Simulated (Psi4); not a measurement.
**SO2 (sulfur dioxide) at 4 levels**

We compute a comparison of 4 runs (B3LYP/6-31G*, BMK/jun-cc-pVTZ, EOM-CCSD/pcseg-1) of SO2 (sulfur dioxide). 

The calculation is run with Psi4 1.11.

2 further runs of the same task are left out: 1 that didn't finish, 1 set aside as unsound or not needed.

**Experimental background.**

In its ground state SO$_2$ is a bent molecule with two equivalent, short S–O bonds of multiple-bond character, whose motions are a symmetric stretch $\nu_1$, a bend $\nu_2$ and an antisymmetric stretch $\nu_3$.

For the ground state, FTIR absorption of 1000 µL/L SO$_2$ in SF$_6$ at about atmospheric pressure has its characteristic peak at $1360$ cm$^{-1}$ [2]. The source calls this the symmetrical stretch [2], but the position is that of $\nu_3$; $\nu_1$ lies well below it. The monomer in its stable site in solid argon at 10 K has $\nu_3$ at $1355.0$ cm$^{-1}$ [3], and the small difference may come from the matrix.

Most of the values here are for the excited $\tilde{C}\,^1B_2$ state. Its 0–0 origin, from rotationally resolved UV spectra of earlier work, is $42573.450 \pm 0.004$ cm$^{-1}$ (uncertainties for this state are $2\sigma$) [1]. This origin includes the change in zero-point energy, which puts it roughly 700 cm$^{-1}$ below the difference between the potential minima. The same earlier work gives $\nu_2 = 377.483 \pm 0.004$ cm$^{-1}$, and a Coriolis-deperturbed fit based on earlier data gives $\nu_1 = 960.047 \pm 0.019$ cm$^{-1}$ [1].

IR-UV double resonance fluorescence in a supersonic jet places the $\nu_3$ fundamental at $212.576 \pm 0.006$ cm$^{-1}$ and the deperturbed levels $(0,0,3)$ and $(0,0,5)$ at $890.943 \pm 0.011$ and $1595.795 \pm 0.013$ cm$^{-1}$ [1]. The step from one to three quanta is thus 678 cm$^{-1}$, more than three times the fundamental, so no harmonic ladder describes this mode. Combination levels include $(0,1,1)$ at $582.196 \pm 0.010$ cm$^{-1}$, also deperturbed, and $(1,0,1)$ at $1261.311 \pm 0.007$ cm$^{-1}$ [1].

The effective rotational constants of the $\tilde{C}$ zero-point level, again from earlier work, are $A = 1.15050 \pm 0.00009$, $B = 0.34751 \pm 0.00005$ and $C = 0.26537 \pm 0.00004$ cm$^{-1}$ [1]. With one quantum of $\nu_3$ they become $1.1474 \pm 0.0016$, $0.3444 \pm 0.0005$ and $0.2614 \pm 0.0004$ cm$^{-1}$ [1].

In the absorption band between 190 and 220 nm, trace SO$_2$ in SF$_6$ has a peak at $205.79$ nm, located from the common zero of first-derivative spectra taken with an excimer lamp [4]. It is a single vibronic feature and not a vertical excitation energy.

Double ionisation of an effusive jet by $40.81$ eV photons, followed by electron and ion coincidences, yields O$_2^+$ + S$^+$ with an onset at about $35.3$ eV and peak intensity at about $36.2$ eV [5]. The channel arises from dication states in the region of $^3B_1$, $^1B_1$ and $^1B_2$, and its onset is well above the thermodynamic threshold for ground-state products [5].

Sources

[1] "Observation of b$_2$ symmetry vibrational levels of the SO$_2$ $\tilde{\mbox{C}}$ $^1$B$_2$ state: Vibrational level staggering, Coriolis interactions, and rotation-vibration constants" (2016, arXiv:1604.06817)
[2] "Electrochemical and Infrared Absorption Spectroscopy Detection of SF6 Decomposition Products" (2017, doi:10.3390/s17112627)
[3] "Structure and IR Spectroscopic Properties of HNCO Complexes with SO2 Isolated in Solid Argon" (2021, doi:10.3390/molecules26216441)
[4] "Application of Excimer Lamp in Quantitative Detection of SF6 Decomposition Component SO2" (2021, doi:10.3390/s21248165)
[5] "Abiotic molecular oxygen production -- ionic pathway from sulphur dioxide" (2021, arXiv:2108.12672)

This is context; the session makes no direct comparison.

**1. The system as given**

SO2: 3 atoms, total charge 0, spin state singlet. As SMILES, `O=S=O`. The shape is that of a GFN2-xTB optimisation.

Bond lengths: O1–S2 1.434 Å, S2–O3 1.434 Å. Angles: O1–S2–O3 116.4°.

**2. Energy and forces at B3LYP/6-31G(d) (spherical functions) (run 1)**

Input file input.dat:

```
memory 1.6 GB

molecule mol {
  0 1
  O     -0.970250     0.629650    -0.459050
  S      0.280030     0.371410     0.194090
  O      0.690220    -1.001060     0.264960
  symmetry c1
}

set reference rks
set puream true
set e_convergence 1e-09
set d_convergence 1e-08
set scf_type pk
set dft_radial_points 99
set dft_spherical_points 590

E, wfn = gradient("b3lyp/6-31G*", return_wfn=True)
oeprop(wfn, "MULLIKEN_CHARGES", "LOWDIN_CHARGES", "MAYER_INDICES")
```

The run is started by

```
$ psi4 -i input.dat -o output.dat -n 1
```

output.dat:

```text
[...]
  Running in c1 symmetry.
[...]
  Nuclear repulsion =  108.356578885425023
[...]
  Multiplicity = 1
[...]
  Nalpha       = 16
  Nbeta        = 16
[...]
    Number of basis functions: 46
[...]
   @RKS iter   1:  -548.33128801907651    2.48261e-01   1.74387e-02 ADIIS/DIIS
[...]
   @RKS iter  11:  -548.57928037026568   -1.13687e-13   8.14354e-10 DIIS
[...]
    Orbital Energies [Eh]
    ---------------------
    Doubly Occupied:
       1A    -89.065048     2A    -19.199083     3A    -19.199061
       4A     -8.118410     5A     -6.081609     6A     -6.081526
       7A     -6.076110     8A     -1.153469     9A     -1.053917
      10A     -0.636480    11A     -0.497122    12A     -0.492981
      13A     -0.489454    14A     -0.367784    15A     -0.351897
      16A     -0.331547
[...]
  @RKS Final Energy:  -548.57928037026568
   => Energetics <=
    Nuclear Repulsion Energy =            108.3565788854250229
    One-Electron Energy =                -970.7723824245904325
    Two-Electron Energy =                 348.4524295859744143
    DFT Exchange-Correlation Energy =     -34.6159064170747399
    Empirical Dispersion Energy =           0.0000000000000000
    VV10 Nonlocal Energy =                  0.0000000000000000
    Total Energy =                       -548.5792803702656784
[...]
 Multipole Moments:
 ------------------------------------------------------------------------------------
     Multipole            Electronic (a.u.)      Nuclear  (a.u.)        Total (a.u.)
 ------------------------------------------------------------------------------------
 L = 1.  Multiply by 2.5417464519 to convert [e a0] to [Debye]
 Dipole X            :          0.4853963            0.0042658            0.4896621
 Dipole Y            :          0.5349960            0.0046990            0.5396950
 Dipole Z            :         -0.0000000            0.0000000           -0.0000000
 Magnitude           :                                                    0.7287247
[...]
  -Total Gradient:
     Atom            X                  Y                   Z
    ------   -----------------  -----------------  -----------------
       1        0.038082275849    -0.014948163020     0.000000000000
       2       -0.019583618018    -0.021271462299     0.000000000000
       3       -0.018478592252     0.036241780399     0.000000000000
[...]
  Mulliken Charges: (a.u.)
   Center  Symbol    Alpha    Beta     Spin     Total
       1     O     4.20492  4.20492  0.00000 -0.40984
       2     S     7.59010  7.59010  0.00000  0.81980
       3     O     4.20498  4.20498  0.00000 -0.40996
   Total alpha = 16.00000, Total beta = 16.00000, Total charge = -0.00000
  Lowdin Charges: (a.u.)
   Center  Symbol    Alpha    Beta     Spin     Total
       1     O     4.22489  4.22489  0.00000 -0.44978
       2     S     7.55018  7.55018  0.00000  0.89963
       3     O     4.22492  4.22492  0.00000 -0.44985
[...]
```

Wall time 4.2 s (1 thread of Intel Xeon 6975P-C (Granite Rapids), shared host); peak memory 0.41 GiB.

**3. A single-point energy at BMK/jun-cc-pVTZ (DKH3, density fitting) (run 2)**

Input file job.json:

```json
{
  "schema_name": "qcschema_input",
  "schema_version": 1,
  "molecule": {
    "schema_name": "qcschema_molecule",
    "schema_version": 2,
    "symbols": ["O", "S", "O"],
    "geometry": [-1.83350677, 1.18986605, -0.86747878, 0.52918001, 0.70186318, 0.36677694, 1.30432677, -1.89172923, 0.50070183],
    "molecular_charge": 0,
    "molecular_multiplicity": 1
  },
  "driver": "energy",
  "model": {
    "method": "bmk",
    "basis": "jun-cc-pVTZ"
  },
  "keywords": {
    "relativistic": "dkh",
    "dkh_order": 3
  }
}
```

The run is started by

```
$ psi4 --qcschema job.json -n 1 --memory 1600MB
```

stdout:

```text
[...]
  Running in cs symmetry.
[...]
  Nuclear repulsion =  108.356579023453492
[...]
  Multiplicity = 1
[...]
  Nalpha       = 16
  Nbeta        = 16
[...]
    Number of basis functions: 121
[...]
   @DF-RKS iter   1:  -549.31954394331672    1.14406e-01   8.80409e-03 DIIS/ADIIS
[...]
   @DF-RKS iter   9:  -549.54078093803605   -8.98456e-09   2.27896e-07 DIIS
[...]
    Orbital Energies [Eh]
    ---------------------
    Doubly Occupied:
       1Ap   -90.280923     2Ap   -19.609607     3Ap   -19.609581
       4Ap    -8.393313     1App   -6.258573     5Ap    -6.257299
       6Ap    -6.253183     7Ap    -1.251540     8Ap    -1.149931
       9Ap    -0.714352    10Ap    -0.561244     2App   -0.558776
      11Ap    -0.556361     3App   -0.426134    12Ap    -0.415994
      13Ap    -0.389439
[...]
  @DF-RKS Final Energy:  -549.54078093803605
   => Energetics <=
    Nuclear Repulsion Energy =            108.3565790234534916
    One-Electron Energy =                -971.7531548198568316
    Two-Electron Energy =                 339.1461705466950320
    DFT Exchange-Correlation Energy =     -25.2903756883277460
    Empirical Dispersion Energy =           0.0000000000000000
    VV10 Nonlocal Energy =                  0.0000000000000000
    Total Energy =                       -549.5407809380361641
[...]
 Multipole Moments:
 ------------------------------------------------------------------------------------
     Multipole            Electronic (a.u.)      Nuclear  (a.u.)        Total (a.u.)
 ------------------------------------------------------------------------------------
 L = 1.  Multiply by 2.5417464519 to convert [e a0] to [Debye]
 Dipole X            :          0.5176246            0.0042658            0.5218904
 Dipole Y            :          0.5705828            0.0046990            0.5752818
 Dipole Z            :          0.0000000            0.0000000            0.0000000
 Magnitude           :                                                    0.7767359
[...]
```

The result, in JSON:

```text
{
 "driver": "energy",
 "model": {
  "method": "bmk",
  "basis": "jun-cc-pVTZ"
 },
 "success": true,
 "return_result": -549.540780938036,
 "properties": {
  "calcinfo_nbasis": 121,
  "calcinfo_nmo": 121,
  "calcinfo_nalpha": 16,
  "calcinfo_nbeta": 16,
  "calcinfo_natom": 3,
  "nuclear_repulsion_energy": 108.35657902345349,
  "return_energy": -549.540780938036,
  "scf_one_electron_energy": -971.7531548198568,
  "scf_two_electron_energy": 339.14617054669503,
  "scf_xc_energy": -25.290375688327746,
  "scf_dipole_moment": [0.5218903547895946, 0.5752817546176515, 0.0],
  "scf_total_energy": -549.540780938036,
  "scf_iterations": 9
 }
}
```

Run time: 5.7 s. Hardware: 1 thread of Intel Xeon 6975P-C (Granite Rapids), shared host; peak memory 0.86 GiB.

Run 3 isn't shown in full; the table further down has it.

**4. The vertical excitations at EOM-CCSD/pcseg-1 (run 4)**

Input file o2s.dat:

```
memory 1600 mb

molecule geom {
  0 1
  O
  S 1 1.434043
  O 2 1.434208 1 116.37135
  symmetry c1
  no_reorient
  no_com
}

set {
  scf_type        pk
  roots_per_irrep [3]
}

properties('eom-ccsd/pcseg-1', properties=['oscillator_strength'])
```

The run is started by

```
$ psi4 o2s.dat o2s.out -n 1
```

o2s.out:

```text
[...]
  Running in c1 symmetry.
[...]
  Nuclear repulsion =  108.356581789427480
[...]
  Multiplicity = 1
[...]
  Nalpha       = 16
  Nbeta        = 16
[...]
    Number of basis functions: 46
[...]
   @RHF iter   1:  -546.97299787216991   -1.03285e-01   1.22660e-02 ADIIS/DIIS
[...]
   @RHF iter  15:  -547.10715880527096   -2.27374e-13   8.41261e-11 DIIS
[...]
    Orbital Energies [Eh]
    ---------------------
    Doubly Occupied:
       1A    -92.173092     2A    -20.604127     3A    -20.604079
       4A     -9.168572     5A     -6.862085     6A     -6.859604
       7A     -6.857953     8A     -1.515775     9A     -1.407037
      10A     -0.874703    11A     -0.702043    12A     -0.701497
      13A     -0.669713    14A     -0.537020    15A     -0.516012
      16A     -0.497490
[...]
  @RHF Final Energy:  -547.10715880527096
   => Energetics <=
    Nuclear Repulsion Energy =            108.3565817894274801
    One-Electron Energy =                -969.8258787724124659
    Two-Electron Energy =                 314.3621381777140300
    Total Energy =                       -547.1071588052709558
[...]
 Multipole Moments:
 ------------------------------------------------------------------------------------
     Multipole            Electronic (a.u.)      Nuclear  (a.u.)        Total (a.u.)
 ------------------------------------------------------------------------------------
 L = 1.  Multiply by 2.5417464519 to convert [e a0] to [Debye]
 Dipole X            :         -0.8295777           -0.0053933           -0.8349710
 Dipole Y            :         -0.5141751           -0.0033451           -0.5175202
 Dipole Z            :         -0.0000000            0.0000000           -0.0000000
 Magnitude           :                                                    0.9823460
[...]
      * MP2 total energy                      = -547.638550248959859
[...]
      * CCSD total energy                     = -547.631921200117631
[...]
                     Excitation Energy              Total Energy
[...]
	                   Ground State -> Excited State Transitions
[...]
	                   Ground State -> Excited State Transitions
	                   Excitation Energy          OS       RS        RS     Einstein A
[...]
	                   Excited State -> Excited State Transitions
	                        Excitation Energy          OS       RS        RS     Einstein A
[...]
```

Run time: 13 s. Hardware: 1 thread of Intel Xeon 6975P-C (Granite Rapids), shared host; peak memory 0.47 GiB.

The roots found:

```csv
excited state,energy (eV),strength
1,4.473,0.0071
2,4.750,0.0000
3,6.719,0.0952
```

**5. The series**

```csv
run,level,task,integrals,energy (Eh),dipole moment (D),HOMO energy (eV),LUMO energy (eV),wall time
1,B3LYP/6-31G* (spherical functions),gradient,pk,-548.579280,1.85,-9.02,-3.37,4.2 s
2,"BMK/jun-cc-pVTZ (DKH3, density fitting)",energy,df,-549.540781,1.97,-10.60,-2.89,5.7 s
3,BMK/jun-cc-pVTZ (density fitting),energy,df,-548.516403,1.96,-10.60,-2.90,5.4 s
4,EOM-CCSD/pcseg-1,excited,pk,-547.631921,–,-13.54,0.27,13 s
```

**6. Outcome**

| quantity | value |
| --- | --- |
| run 4: ground-state or mean-field energy | -547.63192 Eh |
| run 4: HOMO energy (Hartree–Fock orbitals) | -13.54 eV |
| run 4: LUMO energy (Hartree–Fock orbitals) | 0.27 eV |
| run 4: HOMO–LUMO gap (Hartree–Fock orbitals) | 13.81 eV |
| run 4: T1 diagnostic | 0.016 |
| run 4: lowest excitation energy | 4.47 eV |

**Reading.** Over runs 1, 2, 3 the dipole moment (its size) runs from 1.85 D (B3LYP/6-31G*) to 1.97 D (BMK/jun-cc-pVTZ). The two ends differ in method and basis and Hamiltonian. Over runs 1, 2, 3 the HOMO–LUMO gap runs from 5.65 eV (B3LYP/6-31G*) to 7.70 eV (BMK/jun-cc-pVTZ). Totals of different functionals can't be ranked against each other. Some runs of one species differ in core potentials or relativity; totals across that change don't compare. All runs together took 28 s, the longest 13 s.
